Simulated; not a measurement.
AlNi (CsCl type, space group No. 221), r²SCAN (plane waves, PAW), all energies at zero smearing, with the estimated change up to a 700 eV cutoff added, with one set of potentials and settings (totals compare only within such a set). Cell of 2 atoms (1 Al, 1 Ni): -6387.054 eV.

```tsv
element	reference phase	E (eV/atom)
Al	Fm-3m, 1 atoms in the cell	-540.4083
Ni	Fm-3m, 1 atoms in the cell, spin-polarised	-5845.2912
```

Formation energy per atom, worked out: (-6387.054 − 1×(-540.4083) − 1×(-5845.2912))/2 = -0.677 eV/atom (-65 kJ per mol of atoms), at 0 K, without zero-point energy or fitted corrections.

Measured, for comparison: ΔH_f (eV/atom) -0.64 [room temperature; 298 K; as given in Amanda Wang, Ryan Kingsbury, Matthew McDermott et al., Scientific Reports (2021), doi:10.1038/s41598-021-94550-5] against -0.68. The calculation is for a static lattice.

Space group Pm-3m (CsCl type). Symmetry was held in the r²SCAN relaxation; of distortions, only those at the zone centre were tested. No spin polarisation was allowed. The references are the lowest solids computed at this level, not always the standard phases.

Potentials: the later of the program's two PAW sets.
